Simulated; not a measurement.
ZnS (zinc blende, F-43m), LDA (plane waves, PAW), all energies at zero smearing, with the estimated change up to a 700 eV cutoff added, with one set of potentials and settings (totals compare only within such a set). Cell of 2 atoms (1 Zn, 1 S): -4117.447 eV.

| element | reference phase | E (eV/atom) |
|---|---|---|
| Zn | P6_3/mmc, 2 atoms in the cell | -3246.2689 |
| S | Fddd, 32 atoms in the cell | -869.4936 |

Formation energy per atom, worked out: (-4117.447 − 1×(-3246.2689) − 1×(-869.4936))/2 = -0.842 eV/atom (-81 kJ per mol of atoms), at 0 K, without zero-point energy or fitted corrections.

Measured, for comparison: ΔH_f (eV/atom) -1.07 [room temperature; 298 K; as given in Yubo Zhang, Daniil A. Kitchaev, Julia Yang et al., npj Computational Materials (2018), doi:10.1038/s41524-018-0065-z] against -0.84. The calculation is for a static lattice.

The LDA relaxation kept the symmetry of its start. The references are the lowest solids computed at this level, not always the standard phases.

Potentials: the earlier of the program's two PAW sets. The files were generated under PBE; for other functionals the program regenerates the frozen cores, and for LDA and PBEsol the local potential too.
